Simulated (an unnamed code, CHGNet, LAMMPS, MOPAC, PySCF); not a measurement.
Cubic BN, lattice parameter a

Reference value: 3.593 Å (measured, corrected for zero-point motion; as tabulated in Goldzak et al. (2022), arXiv:2208.04865).

Q: What do ExTeP BN.extep, PM6 semi-empirical Hartree-Fock (MOPAC), CHGNet 0.3.0, PBE, MP2 give, and how far is each from the reference?

A: 
```tsv
level (code)	value (Å)	error (%)
ExTeP BN.extep (LAMMPS)	3.557	-1.00
PM6 semi-empirical Hartree-Fock (MOPAC)	3.639	+1.28
CHGNet 0.3.0	3.623	+0.83
PBE (unnamed code)	3.625	+0.89
MP2 (PySCF)	3.596 ± 0.02	+0.08
```

Leaving aside ExTeP BN.extep (such potentials are often fitted to it): Of the ranked levels MP2 (+0.08 %) comes nearest. Among them PM6 semi-empirical Hartree-Fock (MOPAC) (+1.28 %) misses by most. Of the ranked levels only MP2 lands within 0.5 %.

A ± on a computed value is a rough bar: the spread of its extrapolation, a floor set from checks against published values, or a statistical error. PM6 semi-empirical Hartree-Fock (MOPAC): the method was fitted mainly to molecules. PM6 semi-empirical Hartree-Fock (MOPAC): the run uses a supercell at the zone centre in place of a k mesh. The unnamed code's density-functional and Hartree–Fock values are scalar-relativistic unless marked +SOC, with PAW data made under PBE.

Empirical potentials (ExTeP BN.extep) are fitted to chosen data: where that held the value shown, agreement is built in, and what lay outside the fit can be far off. Machine-learned potentials (CHGNet 0.3.0) are trained on DFT data: a solid inside that data is no test of them.

Differences are worked out from the printed values.

The unnamed code is a program for electronic structure.
